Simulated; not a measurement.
Computed properties of RbH

RbH:
Space group Fm-3m (No. 225); a = 5.786 Å, b = 5.786 Å, c = 5.786 Å, α = 90.00°, β = 90.00°, γ = 90.00°

| atom | site | symmetry | x | y | z |
|---|---|---|---|---|---|
| Rb | 4b | m-3m | 0.5000 | 0.5000 | 0.5000 |
| H | 4a | m-3m | 0.0000 | 0.0000 | 0.0000 |
(The calculation used a cell of 2 atoms; values per cell refer to that cell.)

Space group Fm-3m (No. 225), rock salt; conventional cell a = 5.786 Å, b = 5.786 Å, c = 5.786 Å, α = 90.00°, β = 90.00°, γ = 90.00°.

Method: plane-wave PAW LDA. Structure relaxed to zero pressure with the same functional. Other levels are named where they apply.

Cell and energy:

```
Item                                                          Result
-----------------------------------------------------  -------------
Volume per atom                                             24.22 Å³
Density                                                   2.96 g/cm³
Formation energy from the elements (no fitted shifts)  -0.24 eV/atom
```

Electronic structure:

```
Item                                                     Result
-----------------------  --------------------------------------
Band gap                                       2.43 eV (direct)
Valence-band maximum                                       at L
Conduction-band minimum             at L (4 equivalent valleys)
Electron effective mass  0.29, 0.57, 0.57 mₑ (principal values)
Hole effective mass        0.35, 1.4, 1.4 mₑ (principal values)
```

Mechanics:

```
Quantity                                                                      Result
--------------------------------------------  --------------------------------------
Bulk modulus (Birch–Murnaghan fit)                                          147 kbar
Pressure derivative B′                                                           3.8
Elastic constants (relaxed ions, GPa)               C11 = 35.2, C12 = 4.5, C44 = 7.6
Mechanical stability                          stable (all eigenvalues of C positive)
Hill bulk and shear moduli                                         14.7 and 10.1 GPa
Young's modulus                                                             24.6 GPa
Poisson's ratio                                                                 0.22
Debye temperature from the elastic constants                                   210 K
```

Dielectric response:

```
Quantity                                                                Value
--------------------------------------------------------  -------------------
Electronic dielectric constant ε∞ (DFPT)                                 3.14
Static dielectric constant ε0 (ions relaxed, cell fixed)                 7.80
Born charges (a third of the trace)                       Rb +1.03, H -1.03 e
```

Phonons:

```
Item                                                                       Value
--------------------------------------------------  ----------------------------
Highest zone-centre frequency (without LO–TO term)                      482 cm⁻¹
Zone-centre stability                                     no imaginary mode at Γ
Dynamical stability on the path                     stable (no imaginary branch)
Zero-point energy                                                  61.4 meV/atom
Vibrational entropy at 300 K                             30.6 J/(K·mol of atoms)
```

Measured values beside these (the calculation is for a static lattice, so differences also hold thermal and zero-point effects unless the basis says static lattice):

```tsv
quantity	measured	LDA	basis and source
ΔH_f (eV/atom)	-0.27	-0.24	room temperature; 298 K; as given in Amanda Wang, Ryan Kingsbury, Matthew McDermott et al., Scientific Reports (2021), doi:10.1038/s41598-021-94550-5
```

The workflow started from a Materials Project entry (that database holds measured and hypothetical structures alike); the Crystallography Open Database files this formula in space group No. 225, but the cells were not matched. Its standing as an ambient phase is unchecked. The LDA relaxation kept the symmetry of its start. The references are the lowest solids computed at this level, not always the standard phases (solids in place of the gases). Scalar-relativistic: spin–orbit coupling is off unless named, which matters more the heavier the elements.

Potentials: the later of the program's two PAW sets.
